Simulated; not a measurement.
With the unnamed program at the PBEsol level (PAW), BaO in the rock salt structure (Fm-3m) relaxes to a = 5.490 Å. Ba has 6 nearest neighbours from 2.75 Å (octahedral); O has 6 nearest neighbours from 2.75 Å (octahedral). Against the elements it lies at -247 kJ/mol of atoms, with no fitted shifts.

The Kohn–Sham gap is 1.84 eV (direct). The valence maximum lies at X and the conduction minimum at X (3 equivalent valleys). HSE06 on the same cell gives 3.22 eV. Gap from PBEsol with spin–orbit coupling: 1.80 eV. The electron mass is 0.38, 0.38, 1.2 mₑ (principal values). The hole mass is 0.39, 3.5, 3.5 mₑ (principal values).

The bulk modulus is 77.5 GPa. The relaxed-ion elastic constants in GPa are C11 = 134, C12 = 49.1, C44 = 34.4. The elastic constants imply a Debye temperature near 298 K. Perturbation theory gives ε∞ = 4.28. Born charges are Ba +2.78, O -2.78 e.

Measured, for comparison: gap (eV) 4.40 [temperature not stated; as given in arXiv:2211.14644] against 1.84 (1.80 with spin–orbit coupling); HSE06 3.22; a (Å) 5.540 [room temperature; 300 K; as given in Juan A. Santana, Jaron T. Krogel, Paul R. C. Kent et al., The Journal of Chemical Physics (2016), arXiv:1608.06321] against 5.490; B₀ (GPa) 74.1 [room temperature; 300 K; as given in Juan A. Santana, Jaron T. Krogel, Paul R. C. Kent et al., The Journal of Chemical Physics (2016), arXiv:1608.06321] against 77.5. The calculation is for a static lattice.

Symmetry was held in the PBEsol relaxation. The references are the lowest solids computed at this level, not always the standard phases (solids in place of the gases). Spin–orbit coupling is left out wherever it is not named.

Potentials: the earlier of the program's two PAW sets. The files were generated under PBE; for other functionals the program regenerates the frozen cores, and for LDA and PBEsol the local potential too.
